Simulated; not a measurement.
### Question
Nb (bcc (W type), Im-3m) is relaxed with plane-wave PAW PBE+D3(BJ). What lattice parameters of the conventional cell result?

### Answer
a = 3.267 Å.

Measured, for comparison: a (Å) 3.294 [static lattice; 0 K; as given in Daniel Mejia-Rodriguez, S. B. Trickey, Physical review. B. (2018), arXiv:1807.09216] against 3.267. The calculation is for a static lattice.

The cell was relaxed with PBE+D3(BJ) under the symmetry of its start. The run is not spin-polarised. The pairwise dispersion correction was not fitted to metals.

Potentials: the later of the program's two PAW sets.
